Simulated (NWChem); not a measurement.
**C3H8 (propane): levels of theory compared**

Aim: a comparison of 6 runs (HF/3-21G, wB97X/def2-SVP, B3LYP/6-31G*, B2PLYP/def2-SVP, MP3/def2-SVP) of C3H8 (propane). 

The results are computed with NWChem 7.3.0.

2 further runs of the same task are left out: 2 set aside as unsound or not needed.

**What is known from experiment.**

Q: How long are the bonds?
A: The C–C bond length is $1.52226 \pm 0.00006$ Å [2]. The C–H lengths are $1.08940 \pm 0.00022$ Å for the methyl hydrogen in the plane of the carbon atoms, $1.09087 \pm 0.00010$ Å for the methyl hydrogens out of that plane, and $1.09184 \pm 0.00015$ Å in the methylene group [2].

Q: What are the bond angles?
A: The C–C–C angle is $112.070 \pm 0.006^\circ$ [2]. The H–C–H angle is $106.448 \pm 0.044^\circ$ in the methylene group and $107.642 \pm 0.031^\circ$ between the two out-of-plane methyl hydrogens [2].

Q: How was this structure obtained?
A: It is a semiexperimental equilibrium structure, from a weighted fit to the gas-phase rotational constants of six isotopologues, corrected with MP2 rovibrational terms [2]. A second fit, with a different weighting (IRLS), moves the bond lengths by up to about $0.0004$ Å [2], which is more than the uncertainties given above.

Q: What are the rotational constants?
A: For the vibrational ground state of the parent isotopologue, $A_0 = 29207.47$ MHz, $B_0 = 8445.97$ MHz and $C_0 = 7459.00$ MHz, quoted from earlier work [2]. Zero-point motion makes these constants lower, by roughly 1%, than those of the static equilibrium structure, to which the lengths and angles above already refer.

Q: How strongly does the molecule bind a positron?
A: Resonant annihilation of positrons in the low-pressure gas gives a binding energy of $16 \pm 3$ meV for the neutral molecule [1]. This is described as an improved measurement; an earlier one, quoted in the same paper, gave $10$ meV [1].

Sources

[1] "Effect of chlorination on positron binding to hydrocarbons: experiment and theory" (2021, arXiv:2104.05338)
[2] "Equilibrium Structures of Propane and 2,2-Difluoropropane and Comparison with Other Two-Top Molecules" (2024, doi:10.3390/molecules29204877)

The runs below aren't set against these values.

### 1 The molecule

C3H8 has 11 atoms, charge 0, and is taken as a singlet. As SMILES, `CCC`. The shape is that of a PBE0-D4/def2-TZVP optimisation.

Bond lengths: C1–C2 1.519 Å, C2–C3 1.519 Å, C1–H4 1.094 Å, C1–H5 1.094 Å, C1–H6 1.093 Å, C2–H7 1.095 Å, C2–H8 1.095 Å, C3–H9 1.093 Å, C3–H10 1.094 Å, C3–H11 1.094 Å. Some angles: C1–C2–C3 112.7°, C1–C2–H7 109.5°, C1–C2–H8 109.5°, C3–C2–H7 109.5°, C3–C2–H8 109.5°, C2–C1–H4 111.1°, C2–C1–H5 111.1°, C2–C1–H6 111.7°, C2–C3–H9 111.7°, C2–C3–H10 111.0°.

### 2 Energy and gradient at HF/3-21G (run 1)

File c3h8.xyz:

```xyz
11
C3H8
C     -0.832500     0.724300    -0.658500
C     -0.124000     0.185100     0.572600
C      0.924300    -0.861400     0.234500
H     -1.340400    -0.077400    -1.202300
H     -0.122300     1.189000    -1.348600
H     -1.581700     1.475200    -0.396800
H      0.347000     1.012100     1.114700
H     -0.861000    -0.244700     1.259400
H      1.423000    -1.237800     1.130800
H      1.692700    -0.448800    -0.425700
H      0.475000    -1.715700    -0.280200
```

File c3h8.nw:

```
start c3h8
title "C3H8"
memory stack 880 mb heap 220 mb global 1100 mb

geometry units angstrom noautosym nocenter noautoz
   load c3h8.xyz
end

basis spherical bse
   C library 3-21G
   H library 3-21G
end

scf
   thresh 1e-08
   maxiter 80
   noprint "final vectors analysis"
end

task scf gradient
```

On the command line:

```
$ nwchem c3h8.nw > c3h8.out
```

What it wrote:

```text
[...]
  functions       =    43
[...]
  wavefunction    = RHF
[...]
         Total SCF energy =   -117.612417362530
      One-electron energy =   -320.876004690911
      Two-electron energy =    120.474580784451
 Nuclear repulsion energy =     82.789006543930
        Time for solution =      0.9s
[...]
                         RHF ENERGY GRADIENTS
    atom               coordinates                        gradient
                 x          y          z           x          y          z
   1 C      -1.573197   1.368729  -1.244385    0.007490  -0.005479   0.015532
   2 C      -0.234326   0.349788   1.082057    0.004362  -0.006531  -0.020259
   3 C       1.746674  -1.627810   0.443141   -0.012088   0.012282   0.005584
   4 H      -2.532989  -0.146265  -2.272018   -0.002644  -0.003649  -0.003341
   5 H      -0.231113   2.246884  -2.548484    0.003150   0.002360  -0.004059
   6 H      -2.988980   2.787724  -0.749843   -0.003872   0.003808   0.000663
   7 H       0.655735   1.912592   2.106478    0.002143   0.004466   0.003737
   8 H      -1.627054  -0.462416   2.379921   -0.003898  -0.001822   0.004449
   9 H       2.689080  -2.339103   2.136902    0.002865  -0.002283   0.004108
  10 H       3.198739  -0.848109  -0.804456    0.004148   0.001450  -0.003547
  11 H       0.897620  -3.242203  -0.529501   -0.001657  -0.004603  -0.002866
[...]
```

Run time: 1.6 s. Hardware: 1 thread of Intel Xeon Platinum 8488C (Sapphire Rapids), shared host; peak memory 0.099 GiB.

### 3 Energy and forces at wB97X/def2-SVP (run 2)

File sp.nw:

```
start sp
title "C3H8"
memory 2200 mb

geometry noautosym nocenter noautoz
  C     -0.832500     0.724300    -0.658500
  C     -0.124000     0.185100     0.572600
  C      0.924300    -0.861400     0.234500
  H     -1.340400    -0.077400    -1.202300
  H     -0.122300     1.189000    -1.348600
  H     -1.581700     1.475200    -0.396800
  H      0.347000     1.012100     1.114700
  H     -0.861000    -0.244700     1.259400
  H      1.423000    -1.237800     1.130800
  H      1.692700    -0.448800    -0.425700
  H      0.475000    -1.715700    -0.280200
end

basis spherical bse
  * library def2-SVP
end

dft
  xc wb97x
  grid xfine
  convergence energy 1e-08
  iterations 100
  mulliken
  print low
end

task dft gradient
```

On the command line:

```
$ nwchem sp.nw > sp.out
```

What it wrote:

```text
[...]
 d= 0,ls=0.0,diis     1   -118.9968557552 -2.02D+02  4.47D-03  1.69D-01     9.1
[...]
 d= 0,ls=0.0,diis     8   -119.0206559312 -5.11D-10  2.84D-07  4.82D-11    66.6
         Total DFT energy =     -119.020655931202
      One electron energy =     -321.999463748905
           Coulomb energy =      139.407781116506
    Exchange-Corr. energy =      -19.217979842733
 Nuclear repulsion energy =       82.789006543930
[...]
                         DFT ENERGY GRADIENTS
    atom               coordinates                        gradient
                 x          y          z           x          y          z
   1 C      -1.573197   1.368729  -1.244385   -0.001203   0.000752  -0.002910
   2 C      -0.234326   0.349788   1.082057   -0.000801   0.001174   0.003588
   3 C       1.746674  -1.627810   0.443141    0.002077  -0.002116  -0.001245
   4 H      -2.532989  -0.146265  -2.272018    0.002778   0.004107   0.002987
   5 H      -0.231113   2.246884  -2.548484   -0.003573  -0.002512   0.003725
   6 H      -2.988980   2.787724  -0.749843    0.003979  -0.003946  -0.001080
   7 H       0.655735   1.912592   2.106478   -0.002232  -0.004160  -0.002980
   8 H      -1.627054  -0.462416   2.379921    0.003695   0.002002  -0.003701
   9 H       2.689080  -2.339103   2.136902   -0.002752   0.002129  -0.004484
  10 H       3.198739  -0.848109  -0.804456   -0.004151  -0.002003   0.003435
  11 H       0.897620  -3.242203  -0.529501    0.002183   0.004573   0.002665
[...]
```

Run time: 87 s. Hardware: 1 thread of Intel Xeon Platinum 8488C (Sapphire Rapids), shared host; peak memory 0.14 GiB.

Runs 3 to 5 aren't shown in full; the table further down has their settings and results.

### 4 A single-point energy at MP3/def2-SVP (run 6)

File run.py:

```python
from ase import Atoms
from ase.calculators.nwchem import NWChem

molecule = Atoms(['C', 'C', 'C', 'H', 'H', 'H', 'H', 'H', 'H', 'H', 'H'], positions=[
    [-0.832500, 0.724300, -0.658500],
    [-0.124000, 0.185100, 0.572600],
    [0.924300, -0.861400, 0.234500],
    [-1.340400, -0.077400, -1.202300],
    [-0.122300, 1.189000, -1.348600],
    [-1.581700, 1.475200, -0.396800],
    [0.347000, 1.012100, 1.114700],
    [-0.861000, -0.244700, 1.259400],
    [1.423000, -1.237800, 1.130800],
    [1.692700, -0.448800, -0.425700],
    [0.475000, -1.715700, -0.280200],
])

calc = NWChem(
    label='c3h8',
    theory='tce',
    memory='stack 330 mb heap 110 mb global 1760 mb',
    basis='def2-SVP',
    basispar='spherical bse',
    scf={'nopen': '0', 'rhf': None, 'thresh': '1e-08', 'maxiter': '80'},
    tce={'scf': None, 'mbpt3': None, 'freeze': 'core 3', 'maxiter': '60'},
    task='energy',
)
molecule.calc = calc

e = molecule.get_potential_energy()
print(f"E = {e:.6f} eV")
```

On the command line:

```
$ export ASE_NWCHEM_COMMAND="nwchem PREFIX.nwi > PREFIX.nwo"
$ python run.py
```

What it wrote:

```text
E = -3229.167945 eV
```

The calculator wrote c3h8.nwi:

```
title "c3h8"

permanent_dir c3h8

scratch_dir c3h8

start c3h8

geometry units angstrom nocenter noautosym noautoz
  C  -8.3250000000000002e-01 7.2430000000000005e-01 -6.5849999999999997e-01
  C  -1.2400000000000000e-01 1.8509999999999999e-01 5.7260000000000000e-01
  C  9.2430000000000001e-01 -8.6140000000000005e-01 2.3449999999999999e-01
  H  -1.3404000000000000e+00 -7.7399999999999997e-02 -1.2022999999999999e+00
  H  -1.2230000000000001e-01 1.1890000000000001e+00 -1.3486000000000000e+00
  H  -1.5817000000000001e+00 1.4752000000000001e+00 -3.9679999999999999e-01
  H  3.4699999999999998e-01 1.0121000000000000e+00 1.1147000000000000e+00
  H  -8.6099999999999999e-01 -2.4470000000000000e-01 1.2594000000000001e+00
  H  1.4230000000000000e+00 -1.2378000000000000e+00 1.1308000000000000e+00
  H  1.6927000000000001e+00 -4.4879999999999998e-01 -4.2570000000000002e-01
  H  4.7499999999999998e-01 -1.7157000000000000e+00 -2.8020000000000000e-01
end

memory stack 330 mb heap 110 mb global 1760 mb

basis spherical bse noprint
   * library def2-SVP
end

scf
  nopen 0
  rhf
  thresh 1e-08
  maxiter 80
end
tce
  scf
  mbpt3
  freeze core 3
  maxiter 60
end

task tce energy
```

c3h8.nwo:

```text
Northwest Computational Chemistry Package (NWChem) 7.3.0
             --------------------------------------------------------

           Job information
           ---------------

    nwchem branch   = 7.3.0
    use scalapack   = T
    input           = c3h8.nwi
    prefix          = c3h8.
    data base       = c3h8/c3h8.db
    status          = startup
    nproc           =        1

           Memory information
           ------------------

[... 5 lines left out ...]
    hardfail = no
[... 37 lines left out ...]
            Nuclear Dipole moment (a.u.)
[... 92 lines left out ...]
 2-e energy   =     116.295451
[... 10 lines left out ...]
 Final Fock-matrix accuracy:          1.000E-10
[... 14 lines left out ...]
      One-electron energy =   -321.662146244251
[... 5 lines left out ...]
             Final eigenvalues
[... 355 lines left out ...]
 MBPT(2) total energy / hartree       =      -118.627026424282789
[... 1 line left out ...]
 MBPT(3) iterations
 --------------------------------------------------------
 Iter          Residuum       Correlation     Cpu    Wall
 --------------------------------------------------------
    1   0.1912286955097   0.0000000000000     0.7     0.7
    2   0.0000000000045  -0.0427077064022     0.6     0.6
 --------------------------------------------------------
 Iterations converged
 MBPT(3) correlation energy / hartree =        -0.042707706402240
 MBPT(3) total energy / hartree       =      -118.669734130685029

 Task  times  cpu:       25.4s     wall:       25.4s
 Total times  cpu:       25.4s     wall:       25.4s
```

It took 27 s on 1 thread of Intel Xeon Platinum 8488C (Sapphire Rapids), shared host; peak memory 1.2 GiB.

### 5 The series

```tsv
run	level	iteration cap	module	energy (Eh)	dipole moment (D)	largest force (eV/Å)	wall time
1	HF/3-21G	80	scf	-117.612417	0.04	1.117	1.6 s
2	wB97X/def2-SVP	100	dft	-119.020656	–	0.298	87 s
3	B3LYP/6-31G* (spherical functions)	100	dft	-119.141897	0.06	0.234	33 s
4	B3LYP/6-31G* (Cartesian functions)	100	dft	-119.143996	0.06	0.224	30 s
5	B2PLYP/def2-SVP	100	dft	-118.898205	0.06	–	35 s
6	MP3/def2-SVP	80	tce	-118.669734	–	–	27 s
```

### 6 Outcome

| quantity | value |
| --- | --- |
| run 6: total energy | -118.66973 Eh |
| run 6: HOMO energy (Hartree–Fock orbitals) | -12.71 eV |
| run 6: LUMO energy (Hartree–Fock orbitals) | 4.77 eV |
| run 6: HOMO–LUMO gap (Hartree–Fock orbitals) | 17.48 eV |
| run 6: correlation energy (3 core orbitals frozen) | -487.6 mEh |

What this shows: Over runs 1, 3, 4, 5 the dipole moment (its size) runs from 0.04 D (HF/3-21G) to 0.06 D (B3LYP/6-31G*). The two ends differ in method and basis. Over runs 3, 4, 5 the HOMO–LUMO gap runs from 11.44 eV (B3LYP/6-31G*) to 13.35 eV (B2PLYP/def2-SVP). A double hybrid's value is that of its SCF part. Totals of different functionals can't be ranked against each other. All runs together took 3.6 min, the longest 87 s.
